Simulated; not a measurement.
# BNH4 (triplet): correlated methods under varied settings at distance B1–H4 along a hydrogen transfer = 1.280 Å

What do other methods and options give for BNH4 (triplet) at this geometry, and how long do they take?

Method: the settings change from run to run; program: unnamed code, Gaussian basis.

7 further runs of the same task are left out: 1 for a mislabelled method, 5 that didn't finish, 1 set aside as unsound or not needed.

**1. The geometry**

The geometry derives from fragments relaxed apart (PBE0/def2-TZVP) and kept rigid, so it is no stationary point. A hydrogen atom is moved between rigid fragments.

6 atoms, charge 0, spin multiplicity 3.

Atoms are counted from 1 here; the program's logs count them from 0.

Bond lengths: B1–H2 1.193 Å, B1–H3 1.193 Å, B1–H4 1.280 Å, N5–H6 1.040 Å. Angles: H2–B1–H3 120.0°, H2–B1–H4 120.0°, H3–B1–H4 120.0°.

**2. BCCD(T) on ROHF/6-31G**

in.yaml reads:

```yaml
crystal:
  periodic: [false, false, false]
  atoms:
    - {symbol: B, position_ang: [-1.489456, 0.035086, 0.000000]}
    - {symbol: H, position_ang: [-2.086189, 1.068657, 0.000000]}
    - {symbol: H, position_ang: [-2.086189, -0.998486, 0.000000]}
    - {symbol: H, position_ang: [-0.209456, 0.035086, 0.000000]}
    - {symbol: N, position_ang: [1.348544, 0.035086, 0.000000]}
    - {symbol: H, position_ang: [1.617626, -0.969141, 0.000000]}
basis:
  gaussian: {orbitals: 6-31G}
magnetization: {spin_polarized: false, initial_magnetization: 2}
correlation: {method: bccd_t, electrons: outside_noble_gas}
scf: {lower_state_search: off}
```

Started as:

```
dft run in.yaml --threads 1 --pin off --events-out ev --progress --plain --max-ram 2393MiB
```

Output:

```text
Functional definition: HF
  name "HF"
  cite "Fock, Z. Phys. 61, 126 (1930) doi:10.1007/BF01340294"
  parent pbe
  exchange = exact_x
  correlation = 0
these checks for a lower state are left out or cut short: stability, starts, cluster_reference, orbital_swaps, neighbouring_geometries, increment
386 factors; integrals over basis functions are off by at most 3.1e-4 eV
mean field evaluation 1: about -2209.7142 eV, gradient 1.5e1 eV
mean field evaluation 2: about -2209.7088 eV, gradient 1.5e1 eV
mean field evaluation 4: about -2211.5954 eV, gradient 2.6e0 eV
mean field evaluation 8: about -2211.7093 eV, gradient 3.1e-3 eV
mean field -2211.70929803 eV, -81.2788175521 hartree, gradient 8.0e-6 eV, S^2 2.000000; 0 other end points of the search recorded, 0 dependent functions left out
2 core orbitals not correlated: weight in the atoms' cores, before any rotation towards them, 1.000 or more for the frozen orbitals, at most 0.000 for the correlated occupied ones
reference -2211.70929803 eV, -81.2788175521 hartree; 7, 5 occupied and 17, 19 virtual orbitals, 386 factors
second order -3.24923249 eV of doubles, -0.08924490 eV of singles
cycle   1  -3.95560105 eV  change   -6.1e-1 eV  update   6.0e-2
cycle   2  -4.19501864 eV  change   -2.4e-1 eV  update   2.5e-2
cycle   3  -4.21200926 eV  change   -1.7e-2 eV  update   1.0e-2
cycle   4  -4.20878329 eV  change    3.2e-3 eV  update   4.9e-3
cycle   5  -4.20825043 eV  change    5.3e-4 eV  update   2.2e-3
cycle   6  -4.20800222 eV  change    2.5e-4 eV  update   9.5e-4
cycle   7  -4.20799034 eV  change    1.2e-5 eV  update   4.8e-4
cycle   8  -4.20810527 eV  change   -1.1e-4 eV  update   2.1e-4
cycle   9  -4.20808501 eV  change    2.0e-5 eV  update   9.3e-5
cycle  10  -4.20808033 eV  change    4.7e-6 eV  update   4.1e-5
cycle  11  -4.20807708 eV  change    3.2e-6 eV  update   1.6e-5
cycle  12  -4.20807390 eV  change    3.2e-6 eV  update   5.3e-6
perturbative correction -0.05717734 eV, -0.0021012284 hartree
Total energy: -2215.97454927 eV, -81.4355626441 hartree
Checks for a lower state left out: stability, starts, cluster_reference, orbital_swaps, neighbouring_geometries, increment
```

Wall time 1 s (1 thread of Arm Neoverse N1, shared host).

From the report: correlation -4.2653 eV; largest double amplitude 0.04.

**3. HF/6-31G**

Edit in.yaml of step 2 so:

```diff
@@ -11,4 +11,4 @@
   gaussian: {orbitals: 6-31G}
-magnetization: {spin_polarized: false, initial_magnetization: 2}
-correlation: {method: bccd_t, electrons: outside_noble_gas}
-scf: {lower_state_search: off}
+magnetization: {spin_polarized: true, initial_magnetization: 2}
+hamiltonian: {xc: hf}
+output: {forces: true, orbitals: {seedname: orbitals}}
```

Launched as before.

Output:

```text
Functional definition: HF
  name "HF"
  cite "Fock, Z. Phys. 61, 126 (1930) doi:10.1007/BF01340294"
  parent pbe
  exchange = exact_x
  correlation = 0
386 factors; integrals over basis functions are off by at most 3.1e-4 eV
mean field evaluation 1: about -2210.0825 eV, gradient 1.2e1 eV
mean field evaluation 2: about -2210.0773 eV, gradient 1.2e1 eV
mean field evaluation 4: about -2211.7658 eV, gradient 2.3e0 eV
mean field evaluation 8: about -2211.8819 eV, gradient 1.9e-1 eV
mean field evaluation 16: about -2204.3060 eV, gradient 1.1e0 eV
mean field evaluation 32: about -2207.3396 eV, gradient 2.9e-2 eV
mean field -2211.88335908 eV, -81.2852141779 hartree, gradient 2.5e-5 eV, S^2 2.020644; 2 other end points of the search recorded, 0 dependent functions left out
the calculation of the forces begins
reference -2211.88335908 eV, -81.2852141779 hartree; 9, 7 occupied and 17, 19 virtual orbitals, 386 factors
Total energy: -2211.88335908 eV, -81.2852141779 hartree
Atom 0 at    -1.489456     0.035086     0.000000 Å, force     0.873928    -0.117942     0.000000 eV/Å
Atom 1 at    -2.086189     1.068657     0.000000 Å, force     0.119579    -0.138774    -0.000000 eV/Å
Atom 2 at    -2.086189    -0.998486     0.000000 Å, force     0.017656     0.121706     0.000000 eV/Å
Atom 3 at    -0.209456     0.035086     0.000000 Å, force    -3.278300     0.056110    -0.000000 eV/Å
Atom 4 at     1.348544     0.035086     0.000000 Å, force     2.522821    -0.129913    -0.000000 eV/Å
Atom 5 at     1.617626    -0.969141     0.000000 Å, force    -0.255684     0.208812     0.000000 eV/Å
Dipole moment:     0.068366    -0.351547    -0.000000 e Å
```

Wall time 0.72 s (1 thread of Arm Neoverse N1, shared host).

From the report: ⟨S²⟩ of the determinant 2.021 (pure triplet: 2.00).

**4. MP2 on UHF/cc-pVDZ**

Edit in.yaml of step 3 so:

```diff
@@ -10,5 +10,4 @@
 basis:
-  gaussian: {orbitals: 6-31G}
+  gaussian: {orbitals: cc-pVDZ}
 magnetization: {spin_polarized: true, initial_magnetization: 2}
-hamiltonian: {xc: hf}
-output: {forces: true, orbitals: {seedname: orbitals}}
+correlation: {method: mp2, electrons: outside_noble_gas}
```

Same command.

Output:

```text
Functional definition: HF
  name "HF"
  cite "Fock, Z. Phys. 61, 126 (1930) doi:10.1007/BF01340294"
  parent pbe
  exchange = exact_x
  correlation = 0
443 factors; integrals over basis functions are off by at most 1.5e-3 eV
mean field evaluation 1: about -2211.1749 eV, gradient 1.2e1 eV
mean field evaluation 2: about -2211.1749 eV, gradient 1.2e1 eV
mean field evaluation 4: about -2212.8234 eV, gradient 2.2e0 eV
mean field evaluation 8: about -2212.9123 eV, gradient 1.6e-1 eV
mean field -2212.91336038 eV, -81.3230660274 hartree, gradient 3.0e-6 eV, S^2 2.021459; 0 other end points of the search recorded, 0 dependent functions left out
2 core orbitals not correlated: weight in the atoms' cores, before any rotation towards them, 1.000 or more for the frozen orbitals, at most 0.000 for the correlated occupied ones
reference -2212.91336038 eV, -81.3230660274 hartree; 7, 5 occupied and 39, 41 virtual orbitals, 443 factors
second order -5.61978856 eV of doubles, -0.00000000 eV of singles
Total energy: -2218.53314894 eV, -81.5295894476 hartree
```

It took 0.48 s on 1 thread of Arm Neoverse N1, shared host.

From the report: ⟨S²⟩ of the determinant 2.021 (pure triplet: 2.00).

**5. CCSD(T)/STO-3G**

Edit in.yaml of step 4 so:

```diff
@@ -10,4 +10,7 @@
 basis:
-  gaussian: {orbitals: cc-pVDZ}
+  gaussian: {orbitals: STO-3G}
 magnetization: {spin_polarized: true, initial_magnetization: 2}
-correlation: {method: mp2, electrons: outside_noble_gas}
+hamiltonian: {xc: {name: B3LYP}}
+correlation: {method: ccsd_t, electrons: valence}
+accuracy: high
+scf: {lower_state_search: light}
```

Same command.

Output:

```text
Functional definition: B3LYP
  name "B3LYP"
  cite "Stephens, Devlin, Chabalowski & Frisch, J. Phys. Chem. 98, 11623 (1994) doi:10.1021/j100096a001"
  cite "Becke, Phys. Rev. A 38, 3098 (1988) doi:10.1103/PhysRevA.38.3098"
  cite "Lee, Yang & Parr, Phys. Rev. B 37, 785 (1988) doi:10.1103/PhysRevB.37.785"
  cite "Vosko, Wilk & Nusair, Can. J. Phys. 58, 1200 (1980) doi:10.1139/p80-159"
  parameter a0 = 0.2
  parameter ax = 0.72
  parameter ac = 0.81
  exchange = (1 - a0 - ax)*slater_x + ax*b88_x + a0*exact_x
  correlation = (1 - ac)*vwn_rpa_c + ac*lyp_c
220 factors; integrals over basis functions are off by at most 1.1e-8 eV
mean field evaluation 1: about -2197.2165 eV, gradient 8.4e0 eV
mean field evaluation 2: about -2197.1806 eV, gradient 8.4e0 eV
mean field evaluation 4: about -2197.9146 eV, gradient 4.4e-1 eV
mean field evaluation 8: about -2197.9168 eV, gradient 5.1e-3 eV
mean field evaluation 16: about -2197.9168 eV, gradient 7.2e-8 eV
mean field -2197.91679930 eV, -80.7719525726 hartree, gradient 7.4e-8 eV, S^2 2.004908; 0 other end points of the search recorded, 0 dependent functions left out
2 core orbitals not correlated: weight in the atoms' cores, before any rotation towards them, 1.000 or more for the frozen orbitals, at most 0.000 for the correlated occupied ones
reference -2184.72538355 eV, -80.2871769854 hartree; 7, 5 occupied and 5, 7 virtual orbitals, 220 factors
second order -1.56537889 eV of doubles, -0.13406207 eV of singles
cycle   1  -2.17806999 eV  change   -4.8e-1 eV  update   5.2e-2
cycle   2  -2.42152699 eV  change   -2.4e-1 eV  update   2.0e-2
cycle   3  -2.43416152 eV  change   -1.3e-2 eV  update   4.6e-3
cycle   4  -2.43650021 eV  change   -2.3e-3 eV  update   2.0e-3
cycle   5  -2.43702967 eV  change   -5.3e-4 eV  update   9.4e-4
cycle   6  -2.43723503 eV  change   -2.1e-4 eV  update   3.9e-4
cycle   7  -2.43740093 eV  change   -1.7e-4 eV  update   1.4e-4
cycle   8  -2.43743706 eV  change   -3.6e-5 eV  update   4.2e-5
cycle   9  -2.43742145 eV  change    1.6e-5 eV  update   1.3e-5
cycle  10  -2.43741854 eV  change    2.9e-6 eV  update   4.4e-6
cycle  11  -2.43741761 eV  change    9.3e-7 eV  update   1.8e-6
cycle  12  -2.43741795 eV  change   -3.4e-7 eV  update   6.8e-7
cycle  13  -2.43741808 eV  change   -1.3e-7 eV  update   3.2e-7
cycle  14  -2.43741786 eV  change    2.3e-7 eV  update   1.3e-7
cycle  15  -2.43741777 eV  change    9.0e-8 eV  update   5.5e-8
cycle  16  -2.43741776 eV  change    6.2e-9 eV  update   2.7e-8
cycle  17  -2.43741775 eV  change    1.2e-8 eV  update   1.7e-8
cycle  18  -2.43741756 eV  change    1.9e-7 eV  update   4.8e-8
cycle  19  -2.43741747 eV  change    8.6e-8 eV  update   1.7e-8
cycle  20  -2.43741747 eV  change    7.8e-9 eV  update   4.2e-9
cycle  21  -2.43741747 eV  change    1.1e-9 eV  update   1.7e-9
cycle  22  -2.43741746 eV  change   1.0e-10 eV  update  7.1e-10
perturbative correction -0.01092981 eV, -0.0004016632 hartree
Total energy: -2187.17373083 eV, -80.3771520883 hartree
```

Run time: 2.7 s. Hardware: 1 thread of Arm Neoverse N1, shared host.

From the report: ⟨S²⟩ of the determinant 2.005 (pure triplet: 2.00); correlation -2.4483 eV; T1 0.019; largest double amplitude 0.06. The orbitals are Kohn-Sham ones, so correlation energy and T1 don't compare with those on Hartree-Fock orbitals.

**6. All runs side by side**

Where basis and cores are those of an earlier UCCSDT(Q)/cc-pVDZ run (-2219.8697 eV), and the state is the same kind, the miss against it is given.

```tsv
level	correlated	functions	energy (eV)	from UCCSDT(Q) (meV)	time
BCCD(T) on ROHF/6-31G	outside noble gas	26	-2215.9745		1 s
HF/6-31G		26	-2211.8834		0.72 s
MP2 on UHF/cc-pVDZ	outside noble gas	48	-2218.5331	1336.6	0.48 s
CCSD(T)/STO-3G (on B3LYP orbitals)	valence	14	-2187.1737		2.7 s
```

**7. What came out**

| quantity | value |
| --- | --- |
| runs | 4 |
| quickest | MP2 on UHF/cc-pVDZ, 0.48 s |
| slowest | CCSD(T)/STO-3G (on B3LYP orbitals), 2.7 s |

What this shows: Total energies in different bases, with other cores or another treatment of relativity can't be set against each other. CCSD(T)/STO-3G (on B3LYP orbitals) took 6 times as long as MP2 on UHF/cc-pVDZ; the jobs differ in more than the method.
